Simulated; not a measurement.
With r²SCAN+D4 in a plane-wave PAW code, SnSe in the orthorhombic phase (Pnma; Sn on 4c, Se on 4c) relaxes to a = 11.673 Å, b = 4.123 Å, c = 4.650 Å. Sn has 3 nearest neighbours from 2.75 Å (trigonal pyramidal); Se has 3 nearest neighbours from 2.75 Å (trigonal pyramidal). Against the elements it lies at -0.48 eV/atom, with no fitted shifts.

The Kohn–Sham gap is 0.98 eV (indirect). HSE06 on the same cell gives 1.13 eV. Electrons at the band edge weigh 0.19, 0.19, 0.73 mₑ (principal values). The hole mass is 0.18, 0.60, 0.72 mₑ (principal values).

Measured, for comparison: gap (eV) 0.91 [compiled measured gap; temperature not stated; as given in Manish Kothakonda, Aaron D. Kaplan, Eric B. Isaacs et al., ACS Materials Au (2022), arXiv:2208.02841] against 0.98 (no spin–orbit coupling); HSE06 1.13. The calculation is for a static lattice.

Symmetry was held in the r²SCAN+D4 relaxation. The references are the lowest solids computed at this level, not always the standard phases. Scalar-relativistic: spin–orbit coupling is off unless named, which matters more the heavier the elements.

Potentials: the later of the program's two PAW sets.
